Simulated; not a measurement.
# BHO (singlet): one geometry, many settings at distance B1–O2 = 1.027 Å

Aim: run BHO (singlet) at one geometry under a spread of methods and options, and see what each costs and gives.

Computed with an electronic-structure code, Gaussian basis. Level: the settings change from run to run.

24 further runs of the same task are left out: 8 for a known fault of the program, 13 that didn't finish, 3 set aside as unsound or not needed. Runs told in other sessions of the task aren't counted.

## (1) The geometry

The geometry derives from a PBE0/def2-TZVP stationary point (not a proven minimum). One bond is set to the value named and the two fragments are kept rigid.

3 atoms, charge 0, spin multiplicity 1.

Atoms are counted from 1 here; the program's logs count them from 0.

Bond lengths: B1–O2 1.027 Å, O2–H3 0.952 Å. Angles: B1–O2–H3 180.0°.

## (2) BCCD(T) on RHF/6-31G*

Input file in.yaml:

```yaml
crystal:
  periodic: [false, false, false]
  atoms:
    - {symbol: B, position_ang: [0.000000, 0.000000, 1.002078]}
    - {symbol: O, position_ang: [0.000000, 0.000000, -0.024922]}
    - {symbol: H, position_ang: [0.000000, 0.000000, -0.977157]}
basis:
  gaussian: {orbitals: "6-31G*"}
magnetization: {spin_polarized: false}
correlation: {method: bccd_t, electrons: valence}
```

On the command line:

```sh
$ dft run in.yaml --threads 1 --pin off --events-out ev --progress --plain --max-ram 2393MiB
```

Log:

```text
Functional definition: HF
  name "HF"
  cite "Fock, Z. Phys. 61, 126 (1930) doi:10.1007/BF01340294"
  parent pbe
  exchange = exact_x
  correlation = 0
298 factors; integrals over basis functions are off by at most 5.4e-4 eV
mean field evaluation 1: about -2718.8372 eV, gradient 2.9e1 eV
mean field evaluation 2: about -2718.8433 eV, gradient 2.9e1 eV
mean field evaluation 4: about -2720.2208 eV, gradient 2.1e0 eV
mean field evaluation 8: about -2720.2313 eV, gradient 1.7e-4 eV
mean field evaluation 16: about -2720.2307 eV, gradient 3.4e-1 eV
mean field -2720.23132550 eV, -99.9666573732 hartree, gradient 3.2e-6 eV, S^2 0.000000; 0 other end points of the search recorded, 0 dependent functions left out
2 core orbitals not correlated: weight in the atoms' cores, before any rotation towards them, 1.000 or more for the frozen orbitals, at most 0.000 for the correlated occupied ones
reference -2720.23132550 eV, -99.9666573732 hartree; 5, 5 occupied and 25, 25 virtual orbitals, 298 factors
second order -6.26856676 eV of doubles, -0.00000000 eV of singles
cycle   1  -6.50827592 eV  change   -2.4e-1 eV  update   6.1e-2
cycle   2  -6.67841071 eV  change   -1.7e-1 eV  update   2.2e-2
cycle   3  -6.72520923 eV  change   -4.7e-2 eV  update   1.1e-2
cycle   4  -6.72042087 eV  change    4.8e-3 eV  update   2.7e-3
cycle   5  -6.71959029 eV  change    8.3e-4 eV  update   1.1e-3
cycle   6  -6.71946625 eV  change    1.2e-4 eV  update   4.9e-4
cycle   7  -6.71925460 eV  change    2.1e-4 eV  update   1.1e-4
cycle   8  -6.71928735 eV  change   -3.3e-5 eV  update   3.3e-5
cycle   9  -6.71930141 eV  change   -1.4e-5 eV  update   7.7e-6
cycle  10  -6.71929819 eV  change    3.2e-6 eV  update   1.9e-6
perturbative correction -0.16318894 eV, -0.0059970829 hartree
Total energy: -2727.11381263 eV, -100.2195841102 hartree
```

Run time: 0.39 s. Hardware: 1 thread of Intel Xeon at 2.60GHz, shared host.

From the report: correlation -6.8825 eV; largest double amplitude 0.10.

## (3) MRCISD+Q(relaxed)(2,5)/6-31G

in.yaml: that of step 2 with these lines changed.

```diff
@@ -7,4 +7,3 @@
 basis:
-  gaussian: {orbitals: "6-31G*"}
-magnetization: {spin_polarized: false}
-correlation: {method: bccd_t, electrons: valence}
+  gaussian: {orbitals: 6-31G}
+correlation: {method: fic_mrcisd_q_relaxed, electrons: valence, active_space: {window: {electrons: 2, orbitals: 5}}}
```

Launched as before.

Log (excerpt; [...] marks lines left out):

```text
Functional definition: HF
  name "HF"
  cite "Fock, Z. Phys. 61, 126 (1930) doi:10.1007/BF01340294"
  parent pbe
[...]
233 factors; integrals over basis functions are off by at most 2.4e-4 eV
[...]
mean field -2719.09333248 eV, -99.9248369009 hartree, gradient 4.7e-6 eV, S^2 0.000000; 0 other end points of the search recorded, 0 dependent functions left out
reference -2719.09333248 eV, -99.9248369009 hartree; 7, 7 occupied and 13, 13 virtual orbitals, 233 factors
state -2719.84532810 eV, -99.9524722302 hartree
contracted CI cycle   1: correlation 0.00000000 eV, 0.0000000000 hartree, residual 1.92e1 eV
contracted CI cycle   2: correlation -3.51763178 eV, -0.1292705836 hartree, residual 2.93e0 eV
contracted CI cycle   3: correlation -3.65090393 eV, -0.1341682449 hartree, residual 9.51e-1 eV
contracted CI cycle   4: correlation -3.66459653 eV, -0.1346714384 hartree, residual 2.60e-1 eV
contracted CI cycle   5: correlation -3.66573620 eV, -0.1347133208 hartree, residual 7.91e-2 eV
[...]
contracted CI cycle   6: correlation -3.79009904 eV, -0.1392835706 hartree, residual 1.54e-1 eV
contracted CI cycle   7: correlation -3.79047963 eV, -0.1392975570 hartree, residual 6.57e-2 eV
contracted CI cycle   8: correlation -3.79054374 eV, -0.1392999130 hartree, residual 2.40e-2 eV
contracted CI cycle   9: correlation -3.79055311 eV, -0.1393002576 hartree, residual 8.13e-3 eV
contracted CI cycle  10: correlation -3.79055413 eV, -0.1393002948 hartree, residual 2.79e-3 eV
contracted CI cycle  11: correlation -3.79055425 eV, -0.1393002993 hartree, residual 1.10e-3 eV
state -2719.65321573 eV, -99.9454122310 hartree; corrected -2723.68600605 eV, -100.0936145416 hartree
state -2719.65321573 eV, -99.9454122310 hartree; corrected -2723.68600605 eV, -100.0936145416 hartree
WARN: 2 active orbitals are nearly empty or full. The corrections depend on them more than the energy does, and are more stable in an active space without them
WARN: the results are in doubt because another end's mean lies 0.192 eV lower, and its corrected mean 0.012 eV higher
Total energy: -2723.68600605 eV, -100.0936145416 hartree
In doubt: another end's mean lies 0.192 eV lower, and its corrected mean 0.012 eV higher
```

Wall time 2 s (1 thread of Intel Xeon at 2.60GHz, shared host).

From the report: 17 determinants; active occupations 1.98, 0.02, 0.00, 0.00, 0.00. Mind the lines of doubt at the end of the log.

## (4) CCSDT(Q)/STO-3G

Input file in.yaml:

```yaml
crystal:
  periodic: [false, false, false]
  atoms:
    - {symbol: B, position_ang: [0.000000, 0.000000, 1.002078]}
    - {symbol: O, position_ang: [0.000000, 0.000000, -0.024922]}
    - {symbol: H, position_ang: [0.000000, 0.000000, -0.977157]}
basis:
  gaussian: {orbitals: STO-3G}
magnetization: {spin_polarized: false}
hamiltonian: {xc: {name: PBE}}
correlation: {method: ccsdt_q, electrons: valence}
accuracy: high
scf: {lower_state_search: full}
output: {forces: true}
```

The command is unchanged.

Log (excerpt; [...] marks lines left out):

```text
Functional definition: PBE
  name "PBE"
  cite "Perdew, Burke & Ernzerhof, Phys. Rev. Lett. 77, 3865 (1996) doi:10.1103/PhysRevLett.77.3865"
  parent pbe
[...]
169 factors; integrals over basis functions are off by at most 3.2e-8 eV
[...]
mean field -2692.67960921 eV, -98.9541504747 hartree, gradient 2.3e-9 eV, S^2 0.000000; 0 other end points of the search recorded, 0 dependent functions left out
2 core orbitals not correlated: weight in the atoms' cores, before any rotation towards them, 1.000 or more for the frozen orbitals, at most 0.000 for the correlated occupied ones
reference -2682.70235622 eV, -98.5874931902 hartree; 5, 5 occupied and 4, 4 virtual orbitals, 169 factors
second order -2.17310703 eV of doubles, -0.15345659 eV of singles
cycle   1  -2.37888856 eV  change   -6.4e-2 eV  update   7.2e-2
[...]
cycle  19  -2.69449641 eV  change  -1.2e-10 eV  update  3.9e-10
perturbative correction 0.00146494 eV, 0.0000538354 hartree
[...]
Total energy: -2685.39538770 eV, -98.6864602715 hartree
Atom 0 at     0.000000     0.000000     1.002078 Å, force    -0.000000    -0.000000    37.089074 eV/Å
Atom 1 at     0.000000     0.000000    -0.024922 Å, force    -0.000000     0.000000   -34.918810 eV/Å
Atom 2 at     0.000000     0.000000    -0.977157 Å, force     0.000000    -0.000000    -2.170264 eV/Å
Dipole moment:    -0.000000     0.000000    -0.920541 e Å
```

Wall time 4.3 s (1 thread of Intel Xeon at 2.60GHz, shared host).

From the report: correlation -2.6930 eV; T1 0.011; largest double amplitude 0.11. The orbitals are Kohn-Sham ones, so correlation energy and T1 don't compare with those on Hartree-Fock orbitals.

## (5) CCSD(T) on RHF/6-31G

Input file in.yaml:

```yaml
crystal:
  periodic: [false, false, false]
  atoms:
    - {symbol: B, position_ang: [0.000000, 0.000000, 1.002078]}
    - {symbol: O, position_ang: [0.000000, 0.000000, -0.024922]}
    - {symbol: H, position_ang: [0.000000, 0.000000, -0.977157]}
basis:
  gaussian: {orbitals: 6-31G, point_charges: [{charge: 1.00, position_ang: [4.590, -0.552, -0.193]}]}
magnetization: {spin_polarized: false}
correlation: {method: ccsd_t, electrons: outside_noble_gas, diis_vectors: 12}
output: {forces: true}
```

The command is unchanged.

Log (excerpt; [...] marks lines left out):

```text
Functional definition: HF
  name "HF"
  cite "Fock, Z. Phys. 61, 126 (1930) doi:10.1007/BF01340294"
  parent pbe
[...]
233 factors; integrals over basis functions are off by at most 2.4e-4 eV
[...]
mean field -2719.05140451 eV, -99.9232960767 hartree, gradient 4.6e-6 eV, S^2 0.000000; 0 other end points of the search recorded, 0 dependent functions left out
2 core orbitals not correlated: weight in the atoms' cores, before any rotation towards them, 1.000 or more for the frozen orbitals, at most 0.000 for the correlated occupied ones
reference -2719.05140451 eV, -99.9232960767 hartree; 5, 5 occupied and 13, 13 virtual orbitals, 233 factors
second order -4.17130069 eV of doubles, -0.00000000 eV of singles
cycle   1  -4.30472256 eV  change   -1.3e-1 eV  update   6.6e-2
[...]
cycle   9  -4.53642038 eV  change   -5.3e-6 eV  update   5.4e-6
perturbative correction -0.09608403 eV, -0.0035310229 hartree
[...]
Total energy: -2723.68390892 eV, -100.0935374736 hartree
Atom 0 at     0.000000     0.000000     1.002078 Å, force     0.262400    -0.031557    36.634280 eV/Å
Atom 1 at     0.000000     0.000000    -0.024922 Å, force     0.058027    -0.006978   -36.682063 eV/Å
Atom 2 at     0.000000     0.000000    -0.977157 Å, force    -0.334456     0.040222    -0.079801 eV/Å
Dipole moment:    -0.097013     0.011667    -0.984206 e Å
```

It took 0.27 s on 1 thread of Intel Xeon at 2.60GHz, shared host.

From the report: correlation -4.6325 eV; T1 0.014; largest double amplitude 0.11.

## (6) CCSD(T) on UHF/6-31++G**

Input file in.yaml:

```yaml
crystal:
  periodic: [false, false, false]
  atoms:
    - {symbol: B, position_ang: [0.000000, 0.000000, 1.002078]}
    - {symbol: O, position_ang: [0.000000, 0.000000, -0.024922]}
    - {symbol: H, position_ang: [0.000000, 0.000000, -0.977157]}
basis:
  gaussian: {orbitals: "6-31++G**"}
magnetization: {spin_polarized: true, initial_magnetization: 0}
correlation: {method: ccsd_t, electrons: outside_noble_gas}
output: {forces: true}
```

Launched as before.

Log (excerpt; [...] marks lines left out):

```text
Functional definition: HF
  name "HF"
  cite "Fock, Z. Phys. 61, 126 (1930) doi:10.1007/BF01340294"
  parent pbe
[...]
387 factors; integrals over basis functions are off by at most 7.9e-4 eV
[...]
mean field -2720.82246253 eV, -99.9883812582 hartree, gradient 2.3e-6 eV, S^2 0.000000; 0 other end points of the search recorded, 0 dependent functions left out
2 core orbitals not correlated: weight in the atoms' cores, before any rotation towards them, 1.000 or more for the frozen orbitals, at most 0.000 for the correlated occupied ones
reference -2720.82246253 eV, -99.9883812582 hartree; 5, 5 occupied and 37, 37 virtual orbitals, 387 factors
second order -6.45804499 eV of doubles, -0.00000000 eV of singles
cycle   1  -6.67153194 eV  change   -2.1e-1 eV  update   6.3e-2
[...]
cycle  12  -6.89653436 eV  change    1.7e-7 eV  update   3.6e-7
perturbative correction -0.17176278 eV, -0.0063121659 hartree
[...]
Total energy: -2727.89075968 eV, -100.2481363873 hartree
Atom 0 at     0.000000     0.000000     1.002078 Å, force     0.000000     0.000000    35.144299 eV/Å
Atom 1 at     0.000000     0.000000    -0.024922 Å, force    -0.000000    -0.000000   -35.233164 eV/Å
Atom 2 at     0.000000     0.000000    -0.977157 Å, force     0.000000    -0.000000     0.088865 eV/Å
Dipole moment:    -0.000000    -0.000000    -1.039677 e Å
```

Run time: 2.9 s. Hardware: 1 thread of Intel Xeon at 2.60GHz, shared host.

From the report: ⟨S²⟩ of the determinant 0.000 (pure singlet: 0.00); correlation -7.0683 eV; T1 0.013; largest double amplitude 0.05.

## (7) All runs side by side

 † marks a result that the program doubts.

```csv
level,correlated,functions,energy (eV),time
BCCD(T) on RHF/6-31G*,valence,32,-2727.1138,0.39 s
"MRCISD+Q(relaxed)(2,5)/6-31G †",valence,20,-2723.6860,2 s
CCSDT(Q)/STO-3G (on PBE orbitals),valence,11,-2685.3954,4.3 s
CCSD(T) on RHF/6-31G (beside a point charge),outside noble gas,20,-2723.6839,0.27 s
CCSD(T) on UHF/6-31++G**,outside noble gas,44,-2727.8908,2.9 s
```

## (8) Summary of results

| quantity | value |
| --- | --- |
| runs | 5 |
| quickest | CCSD(T) on RHF/6-31G (beside a point charge), 0.27 s |
| slowest | CCSDT(Q)/STO-3G (on PBE orbitals), 4.3 s |

Total energies in different bases, with other cores or another treatment of relativity can't be set against each other. CCSDT(Q)/STO-3G (on PBE orbitals) took 16 times as long as CCSD(T) on RHF/6-31G (beside a point charge); the jobs differ in more than the method.
